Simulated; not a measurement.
Results of PBE-D3(BJ) (plane waves, PAW) for zinc-blende CuBr.

Settings: plane-wave cutoff 520 eV, 10×10×10 k mesh, Fermi–Dirac smearing 0.01 eV, no spin polarisation, scalar-relativistic PAW data made under PBE.

A third-order Birch–Murnaghan fit to the energies gives V0 = 22.260 Å³/atom, B0 = 50.9 GPa, B′ = 5.2.

| V (Å³/atom) | P (GPa) |
|---|---|
| 20.926 | 3.69 |
| 21.372 | ___ |
| 21.817 | 1.08 |
| 22.262 | 0.00 |
| 22.707 | -0.96 |
| 23.153 | ___ |
| 23.598 | -2.55 |

Task: Estimate the withheld pressures from this fit; the answers are the runs' own values.

Result: 
- 21.372, P (GPa): 2.30
- 23.153, P (GPa): -1.81

The formula P = (3/2) B0 (x^(7/3) − x^(5/3)) [1 + (3/4)(B′ − 4)(x^(2/3) − 1)] with x = V0/V meets the computed pressures within 0.01 GPa when these rounded values are put in.

Measured, for comparison: bulk modulus 36.6 GPa (temperature not stated, not corrected to a static lattice; as tabulated in Gopakumar et al. (2017), arXiv:1612.07068); equilibrium volume per atom 22.86 Å³/atom (low temperature, extrapolated to low temperature; as tabulated in arXiv:1206.3780). Computed (rounded) less measured: bulk modulus +39 %, equilibrium volume per atom -2.6 %.

The computed numbers hold no vibrational or temperature effects.
